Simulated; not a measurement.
In r²SCAN+D4 in a plane-wave PAW code, Sn in the diamond structure (Fd-3m) relaxes to a = 6.543 Å. Sn has 4 nearest neighbours from 2.83 Å (tetrahedral).

Electronic character: no gap, with almost no states at the Fermi level (zero-gap or semimetallic).

Measured, for comparison: gap (eV) 0.00 [temperature not stated; as given in arXiv:1807.05623] against 0.00 (no spin–orbit coupling); a (Å) 6.477 [static lattice; 0 K; as given in Daniel Mejia-Rodriguez, S. B. Trickey, Physical review. B. (2018), arXiv:1807.09216] against 6.543. The calculation is for a static lattice.

This is a known low-temperature phase of the composition, computed here at zero pressure and temperature. The r²SCAN+D4 relaxation kept the symmetry of its start; whether a distortion lowers the energy is not shown. The pairwise dispersion correction was not fitted to metals. Spin–orbit coupling is left out wherever it is not named.

Potentials: the later of the program's two PAW sets.
